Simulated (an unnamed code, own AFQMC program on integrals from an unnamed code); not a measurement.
# CH3N (triplet): quantum Monte Carlo beside coupled cluster as a free ligand, def2-SVP, part 2 of 2

unnamed code, Gaussian basis, and an in-house AFQMC program on its integrals; all values are calculated; def2-SVP, frozen cores.

### 9 CCSDT(Q) on UHF

Input file in.yaml:

```yaml
crystal:
  periodic: [false, false, false]
  atoms:
    - {symbol: C, position_ang: [1.374838, 0.244203, 0.514890]}
    - {symbol: N, position_ang: [0.690466, -0.548893, -0.418711]}
    - {symbol: H, position_ang: [1.001892, 0.066605, 1.544379]}
    - {symbol: H, position_ang: [1.249654, 1.324119, 0.294479]}
    - {symbol: H, position_ang: [2.462149, 0.024665, 0.509562]}
basis:
  gaussian: {orbitals: def2-SVP}
magnetization: {spin_polarized: true, initial_magnetization: 2}
correlation: {method: ccsdt_q, electrons: outside_noble_gas}
```

Command:

```bash
dft run in.yaml --threads 1 --pin off --events-out ev --progress --plain --max-ram 16896MiB --backend cuda --devices 0, --max-vram 18GiB
```

Log, shortened:

```text
Functional definition: HF
  name "HF"
  cite "Fock, Z. Phys. 61, 126 (1930) doi:10.1007/BF01340294"
  parent pbe
[...]
827 factors; integrals over basis functions are off by at most 1.9e-7 eV
[...]
mean field -2555.94087025 eV, -93.9290945028 hartree, gradient 2.4e-6 eV, S^2 2.020319; 0 other end points of the search recorded, 0 dependent functions left out
2 core orbitals not correlated: weight in the atoms' cores, before any rotation towards them, 1.000 or more for the frozen orbitals, at most 0.000 for the correlated occupied ones
reference -2555.94087025 eV, -93.9290945028 hartree; 7, 5 occupied and 34, 36 virtual orbitals, 827 factors
second order -6.60869286 eV of doubles, -0.00000000 eV of singles
cycle   1  -7.26081523 eV  change   -6.5e-1 eV  update   6.4e-2
[...]
cycle  15  -7.72568792 eV  change   -5.0e-8 eV  update   6.1e-7
perturbative correction -0.00800285 eV, -0.0002940991 hartree
Total energy: -2563.67456102 eV, -94.2133023964 hartree
```

It took 7.5 s on 1 × NVIDIA H100 80GB HBM3 with 1 thread of AMD EPYC 7R13 (Zen 3), shared host; peak host memory 1.7 GiB.

From the report: ⟨S²⟩ of the determinant 2.020 (pure triplet: 2.00); correlation -7.7337 eV; T1 0.014; largest double amplitude 0.03.

### 10 Phaseless AFQMC, CISD trial on UHF

It reads the integrals that the CCSD(T) run on this determinant wrote.

Command:

```bash
afqmc ham --method phaseless --trial cisd --walkers 4000 --populations 20 --least-time 60 --time-step 0.005 --steps-per-block 50 --equilibration-blocks 28 --max-blocks 4000 --target-error 0.00013 --factor-cut 1e-05 --start spin_pure --seed 6528 --release-times 0.24,0.5,1,1.5 --release-step 0.02 --release-every 3 --taylor-order 6
```

Log:

```text
orbitals 41  electrons 7 5  factors 325 of 447
reference energy -93.92909403 Eh
CCSD correlation -0.27679750 Eh in 11 cycles, weight of the determinant in the CISD state 0.9034
energy of the start -94.205299 Eh
 block  time / (1/Eh)  mean weight  energy / Eh
     1     0.250  0.9998  -94.202851
     2     0.500  1.0001  -94.205952
     3     0.750  0.9999  -94.208640
     4     1.000  1.0000  -94.210526
     5     1.250  0.9999  -94.211229
     6     1.500  0.9998  -94.212123
     7     1.750  0.9996  -94.212628
     8     2.000  0.9998  -94.212502
     9     2.250  0.9998  -94.212419
    10     2.500  1.0001  -94.212677
    11     2.750  1.0003  -94.212882
    12     3.000  0.9997  -94.213003
    13     3.250  1.0000  -94.212217
    14     3.500  1.0003  -94.212712
    15     3.750  1.0000  -94.213134
    16     4.000  1.0002  -94.213270
    17     4.250  0.9999  -94.213466
    18     4.500  1.0000  -94.212935
    19     4.750  0.9999  -94.213334
    20     5.000  1.0004  -94.213199
    21     5.250  0.9998  -94.213352
    22     5.500  1.0004  -94.213283
    23     5.750  0.9998  -94.213313
    24     6.000  1.0005  -94.213413
    25     6.250  1.0001  -94.213683
    26     6.500  0.9999  -94.213119
    27     6.750  0.9999  -94.212761
    28     7.000  0.9998  -94.212831
    29     7.250  0.9999  -94.212996
    30     7.500  1.0002  -94.213575
    31     7.750  0.9999  -94.213272
    32     8.000  1.0004  -94.213216
    33     8.250  0.9999  -94.213077
    34     8.500  0.9998  -94.212857
    35     8.750  1.0002  -94.212248
    36     9.000  1.0003  -94.212721
    37     9.250  1.0002  -94.212184
    38     9.500  0.9998  -94.212164
    39     9.750  0.9998  -94.213727
    40    10.000  1.0002  -94.212921
    41    10.250  0.9998  -94.212634
    42    10.500  1.0000  -94.213585
    43    10.750  1.0000  -94.213192
    44    11.000  1.0000  -94.213416
    45    11.250  0.9999  -94.213535
    46    11.500  0.9999  -94.212783
    47    11.750  1.0002  -94.213413
    48    12.000  0.9998  -94.213189
    49    12.250  1.0004  -94.212983
    50    12.500  1.0000  -94.212958
    51    12.750  0.9998  -94.212897
    52    13.000  1.0000  -94.212907
    53    13.250  0.9999  -94.213131
    54    13.500  1.0001  -94.213013
    55    13.750  0.9998  -94.212896
    56    14.000  0.9997  -94.213248
    57    14.250  0.9996  -94.213851
    58    14.500  1.0002  -94.214459
    59    14.750  0.9999  -94.214058
    60    15.000  0.9998  -94.213031
    61    15.250  1.0002  -94.212960
    62    15.500  0.9998  -94.213442
    63    15.750  1.0000  -94.212587
    64    16.000  0.9995  -94.213200
    65    16.250  1.0001  -94.213292
    66    16.500  1.0001  -94.213401
    67    16.750  0.9998  -94.213492
    68    17.000  0.9998  -94.213137
    69    17.250  0.9999  -94.213114
    70    17.500  0.9998  -94.214093
    71    17.750  1.0000  -94.213481
    72    18.000  1.0003  -94.213092
    73    18.250  1.0000  -94.212568
    74    18.500  0.9998  -94.213339
    75    18.750  0.9998  -94.213113
    76    19.000  1.0000  -94.212935
    77    19.250  1.0000  -94.213580
    78    19.500  1.0000  -94.213304
error from the spread of 20 populations
released: time / (1/Eh)  energy / Eh  error  mean overlap
  0.24  -94.213254  0.000099  0.9999
  0.50  -94.213269  0.000071  1.0001
  1.00  -94.213243  0.000050  1.0007
  1.50  -94.213522  0.000101  0.9949
energy -94.213165 +/- 0.000115 Eh
```

Energy -2563.6708 ± 0.0031 eV. Caveats: constraint bias not in the error.

### 11 Phaseless AFQMC, single-determinant trial on UHF

It reads the integrals that the CCSD(T) run on this determinant wrote.

Command:

```bash
afqmc ham --method phaseless --trial hf --walkers 4000 --populations 20 --least-time 40 --time-step 0.005 --steps-per-block 20 --equilibration-blocks 112 --max-blocks 4000 --target-error 0.00063 --factor-cut 1e-05 --start spin_pure --seed 1623 --taylor-order 6
```

Log:

```text
orbitals 41  electrons 7 5  factors 325 of 447
reference energy -93.92909403 Eh
CCSD correlation -0.27679750 Eh in 11 cycles, weight of the determinant in the CISD state 0.9034
energy of the start -93.929731 Eh
 block  time / (1/Eh)  mean weight  energy / Eh
     1     0.100  1.0010  -94.005554
     2     0.200  1.0025  -94.059415
     3     0.300  1.0024  -94.096038
     4     0.400  1.0021  -94.124267
     5     0.500  1.0013  -94.145230
     6     0.600  1.0012  -94.160559
     7     0.700  1.0007  -94.171393
     8     0.800  1.0015  -94.181165
     9     0.900  1.0010  -94.185112
    10     1.000  1.0006  -94.191220
    11     1.100  1.0007  -94.195185
    16     1.600  1.0006  -94.208897
    21     2.100  1.0002  -94.203608
    26     2.600  0.9997  -94.210291
    31     3.100  0.9996  -94.214070
    36     3.600  1.0003  -94.210791
    41     4.100  1.0000  -94.209996
    46     4.600  1.0007  -94.209802
    51     5.100  1.0003  -94.216192
    56     5.600  1.0003  -94.216367
    61     6.100  0.9997  -94.215164
    66     6.600  1.0001  -94.215157
    71     7.100  1.0001  -94.217914
    76     7.600  1.0001  -94.220794
    81     8.100  0.9999  -94.210871
    86     8.600  1.0003  -94.213024
    91     9.100  0.9997  -94.209758
    96     9.600  0.9998  -94.216695
   101    10.100  1.0000  -94.215262
   106    10.600  0.9995  -94.207824
   111    11.100  1.0004  -94.209370
   116    11.600  0.9998  -94.216176
   121    12.100  1.0002  -94.210131
   126    12.600  1.0000  -94.211515
   131    13.100  1.0000  -94.213815
   136    13.600  1.0000  -94.211922
   141    14.100  0.9998  -94.215805
   146    14.600  1.0004  -94.218166
   151    15.100  1.0002  -94.216110
   156    15.600  0.9997  -94.213239
   161    16.100  1.0001  -94.211122
   166    16.600  1.0001  -94.209027
   171    17.100  0.9998  -94.213417
   176    17.600  0.9996  -94.209816
   181    18.100  0.9998  -94.215898
   186    18.600  1.0001  -94.215917
   191    19.100  1.0002  -94.215196
   196    19.600  0.9999  -94.210862
   201    20.100  1.0002  -94.213066
   206    20.600  0.9999  -94.215120
   211    21.100  0.9997  -94.212715
   216    21.600  1.0000  -94.214018
   221    22.100  0.9999  -94.213065
error from the spread of 20 populations
energy -94.213653 +/- 0.000628 Eh
```

Hardware: 1 × NVIDIA H100 80GB HBM3 with 2 threads of AMD EPYC 7R13 (Zen 3), shared host.

Energy -2563.6841 ± 0.0171 eV. Caveats: constraint bias not in the error.

### 12 Free-projection AFQMC, CISD trial on UHF

It reads the integrals that the CCSD(T) run on this determinant wrote.

Command:

```bash
afqmc ham --method free --trial cisd --walkers 4000 --time-step 0.03 --max-blocks 4000 --target-error 0.00025 --factor-cut 1e-05 --seed 9654 --times 0,0.21,0.42,0.81,1.2,1.8,2.4,3 --taylor-order 8
```

Log:

```text
orbitals 41  electrons 7 5  factors 325 of 447
reference energy -93.92909403 Eh
CCSD correlation -0.27679750 Eh in 11 cycles, weight of the determinant in the CISD state 0.9034
repeat  energy at the last time / Eh  error
    10  -94.213275  0.000214
    20  -94.213276  0.000125
    30  -94.213285  0.000100
time / (1/Eh)  energy / Eh  error  mean overlap
  0.00  -94.205899  0.000037  1.1070
  0.21  -94.210169  0.000039  1.1070
  0.42  -94.211705  0.000041  1.1079
  0.81  -94.212716  0.000055  1.1106
  1.20  -94.213024  0.000059  1.1135
  1.80  -94.213288  0.000061  1.1126
  2.40  -94.213285  0.000080  1.1152
  3.00  -94.213301  0.000098  1.1196
energy -94.213301 +/- 0.000098 Eh
```

Hardware: 1 × NVIDIA H100 80GB HBM3 with 2 threads of AMD EPYC 7R13 (Zen 3), shared host.

Energy -2563.6745 ± 0.0027 eV. Caveats: remainder of the start not in the error.

### 13 All levels side by side

On the UHF determinant, counted from CCSDT(Q) (a yardstick, not exact):

| level | energy (eV) | from CCSDT(Q) (kcal/mol) | statistical error (kcal/mol) |
| --- | --- | --- | --- |
| HF | -2555.9409 | +178.34 |  |
| MP2 | -2562.5495 | +25.94 |  |
| CCSD | -2563.4729 | +4.65 |  |
| CCSD(T) | -2563.6468 | +0.64 |  |
| CCSDT(Q) | -2563.6746 | 0.00 |  |
| Phaseless AFQMC, CISD trial, step 0.005, 4000 walkers | -2563.6708 | +0.09 | 0.07 |
| Phaseless AFQMC, single-determinant trial, step 0.005, 4000 walkers | -2563.6841 | -0.22 | 0.39 |
| Free-projection AFQMC, CISD trial, step 0.03, 4000 walkers | -2563.6745 | 0.00 | 0.06 |

The functionals' totals stand on their own zeros and serve differences with other points: PBE -2567.362 eV; r2SCAN -2569.299 eV; PBE0 -2567.759 eV; B3LYP -2570.851 eV; wB97M-V -2569.365 eV; B2PLYP -2567.957 eV.

### 14 What came out

The summary covers parts 1 to 2.

| quantity | value |
| --- | --- |
| CCSD(T) on UHF from CCSDT(Q) | +0.64 kcal/mol |
| Phaseless AFQMC, CISD trial on UHF from CCSDT(Q) | +0.09 ± 0.07 kcal/mol |
| Phaseless AFQMC, single-determinant trial on UHF from CCSDT(Q) | -0.22 ± 0.39 kcal/mol |
| Free-projection AFQMC, CISD trial on UHF from CCSDT(Q) | 0.00 ± 0.06 kcal/mol |

What this shows: On UHF the phaseless walk with the CISD trial lies +0.09 kcal/mol from CCSDT(Q), within three error bars. Free projection has no constraint; at the last time it gives 0.00 ± 0.06 kcal/mol, and from a start that isn't spin pure other spins can mix in. Error bars are statistical and leave out the constraint, the time step and what remains of the start.
